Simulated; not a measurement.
# NS+ (singlet): correlated methods under varied settings at distance N1–S2 = 1.423 Å

Aim: run NS+ (singlet) at one geometry under a spread of methods and options, and see what each costs and gives.

Program: an electronic-structure code, Gaussian basis. Level of theory: the settings change from run to run. These are calculated values, not measurements.

37 further runs of the same task are left out: 8 for a known fault of the program, 28 that didn't finish, 1 set aside as unsound or not needed. Runs told in other sessions of the task aren't counted.

### 1 The system

The geometry derives from a PBE0/def2-TZVP stationary point (not a proven minimum). One bond is set to the value named and the two fragments are kept rigid.

2 atoms, charge 1, spin multiplicity 1.

Atoms are counted from 1 here; the program's logs count them from 0.

Bond lengths: N1–S2 1.423 Å.

### 2 CISD/6-31++G**

in.yaml reads:

```yaml
crystal:
  periodic: [false, false, false]
  atoms:
    - {symbol: N, position_ang: [0.000000, 0.000000, 0.000000]}
    - {symbol: S, position_ang: [0.000000, 0.000000, 1.422600]}
basis:
  gaussian: {orbitals: "6-31++G**", fitting: {mean_field: def2-universal-jkfit}}
total_charge: 1
correlation: {active_space: {ras: {orbitals: [5, 0, 31], electrons: 10, max_holes: 2, max_particles: 2}, fixed_orbitals: true}}
accuracy: high
```

Started as:

```console
$ dft run in.yaml --threads 1 --pin off --events-out ev --progress --plain --max-ram 2393MiB
```

Log:

```text
Functional definition: HF
  name "HF"
  cite "Fock, Z. Phys. 61, 126 (1930) doi:10.1007/BF01340294"
  parent pbe
  exchange = exact_x
  correlation = 0
205 factors; integrals over basis functions are off by at most 9.1e-2 eV
mean field evaluation 1: about -12282.6915 eV, gradient 4.7e1 eV
mean field evaluation 2: about -12281.1273 eV, gradient 5.3e1 eV
mean field evaluation 4: about -12287.7041 eV, gradient 1.2e0 eV
mean field evaluation 8: about -12287.7107 eV, gradient 1.5e-8 eV
mean field -12287.71073326 eV, -451.5650405378 hartree, gradient 1.5e-8 eV, S^2 0.000000; 0 other end points of the search recorded, 0 dependent functions left out
reference -12287.71073326 eV, -451.5650405378 hartree; 11, 11 occupied and 31, 31 virtual orbitals, 205 factors
state -12295.39418550 eV, -451.8474021997 hartree
Total energy: -12295.39418550 eV, -451.8474021997 hartree
```

Wall time 0.75 s (1 thread of Arm Neoverse V1, shared host).

From the report: 9,362 determinants.

### 3 HF/def2-SVP

in.yaml reads:

```yaml
crystal:
  periodic: [false, false, false]
  atoms:
    - {symbol: N, position_ang: [0.000000, 0.000000, 0.000000]}
    - {symbol: S, position_ang: [0.000000, 0.000000, 1.422600]}
basis:
  gaussian: {orbitals: def2-SVP}
total_charge: 1
magnetization: {spin_polarized: false}
hamiltonian: {xc: hf}
accuracy: high
output: {orbitals: {seedname: orbitals}}
```

The command is unchanged.

Log:

```text
Functional definition: HF
  name "HF"
  cite "Fock, Z. Phys. 61, 126 (1930) doi:10.1007/BF01340294"
  parent pbe
  exchange = exact_x
  correlation = 0
575 factors; integrals over basis functions are off by at most 3.8e-9 eV
mean field evaluation 1: about -12278.9018 eV, gradient 4.3e1 eV
mean field evaluation 2: about -12278.9087 eV, gradient 4.3e1 eV
mean field evaluation 4: about -12283.2769 eV, gradient 2.4e0 eV
mean field evaluation 8: about -12283.3138 eV, gradient 6.3e-2 eV
mean field -12283.31379273 eV, -451.4034559538 hartree, gradient 8.5e-8 eV, S^2 0.000000; 0 other end points of the search recorded, 0 dependent functions left out
reference -12283.31379273 eV, -451.4034559538 hartree; 11, 11 occupied and 21, 21 virtual orbitals, 575 factors
Total energy: -12283.31379273 eV, -451.4034559538 hartree
```

Run time: 0.18 s. Hardware: 1 thread of Arm Neoverse V1, shared host.

### 4 CCSD(T)/def2-SVP

in.yaml reads:

```yaml
crystal:
  periodic: [false, false, false]
  atoms:
    - {symbol: N, position_ang: [0.000000, 0.000000, 0.000000]}
    - {symbol: S, position_ang: [0.000000, 0.000000, 1.422600]}
basis:
  gaussian: {orbitals: def2-SVP, fitting: {mean_field: def2-universal-jkfit}}
total_charge: 1
magnetization: {spin_polarized: false}
hamiltonian: {xc: {name: B3LYP}}
correlation: {method: ccsd_t, electrons: valence, diis_vectors: 4}
accuracy: high
output: {forces: true}
```

Launched as before.

Log, shortened:

```text
Functional definition: B3LYP
  name "B3LYP"
  cite "Stephens, Devlin, Chabalowski & Frisch, J. Phys. Chem. 98, 11623 (1994) doi:10.1021/j100096a001"
  cite "Becke, Phys. Rev. A 38, 3098 (1988) doi:10.1103/PhysRevA.38.3098"
  cite "Lee, Yang & Parr, Phys. Rev. B 37, 785 (1988) doi:10.1103/PhysRevB.37.785"
  cite "Vosko, Wilk & Nusair, Can. J. Phys. 58, 1200 (1980) doi:10.1139/p80-159"
[...]
205 factors; integrals over basis functions are off by at most 7.3e-2 eV
[...]
mean field -12309.66037421 eV, -452.3716749647 hartree, gradient 5.4e-9 eV, S^2 0.000000; 0 other end points of the search recorded, 0 dependent functions left out
6 core orbitals not correlated: weight in the atoms' cores, before any rotation towards them, 1.000 or more for the frozen orbitals, at most 0.000 for the correlated occupied ones
reference -12282.97027429 eV, -451.3908318838 hartree; 5, 5 occupied and 21, 21 virtual orbitals, 205 factors
second order -8.81165993 eV of doubles, -0.24323614 eV of singles
cycle   1  -7.90889881 eV  change     1.1e0 eV  update   1.3e-1
[...]
cycle  21  -8.57437546 eV  change  -4.7e-10 eV  update  6.1e-10
perturbative correction -0.50357873 eV, -0.0185061771 hartree
[...]
Total energy: -12292.04822848 eV, -451.7244405472 hartree
Atom 0 at     0.000000     0.000000     0.000000 Å, force     0.000000    -0.000000    -2.674821 eV/Å
Atom 1 at     0.000000     0.000000     1.422600 Å, force    -0.000000     0.000000     2.674821 eV/Å
Dipole moment:     0.000000     0.000000     0.426454 e Å
```

Run time: 2.2 s. Hardware: 1 thread of Arm Neoverse V1, shared host.

From the report: correlation -9.0780 eV; T1 0.007; largest double amplitude 0.13. The orbitals are Kohn-Sham ones, so correlation energy and T1 don't compare with those on Hartree-Fock orbitals.

### 5 The runs in one table

```tsv
level	correlated	functions	energy (eV)	time
CISD/6-31++G**	outside noble gas	42	-12295.3942	0.75 s
HF/def2-SVP		32	-12283.3138	0.18 s
CCSD(T)/def2-SVP (on B3LYP orbitals)	valence	32	-12292.0482	2.2 s
```

### 6 Summary of results

| quantity | value |
| --- | --- |
| runs | 3 |
| quickest | HF/def2-SVP, 0.18 s |
| slowest | CCSD(T)/def2-SVP (on B3LYP orbitals), 2.2 s |

In words: Total energies in different bases, with other cores or another treatment of relativity can't be set against each other. CCSD(T)/def2-SVP (on B3LYP orbitals) took 12 times as long as HF/def2-SVP; the jobs differ in more than the method.
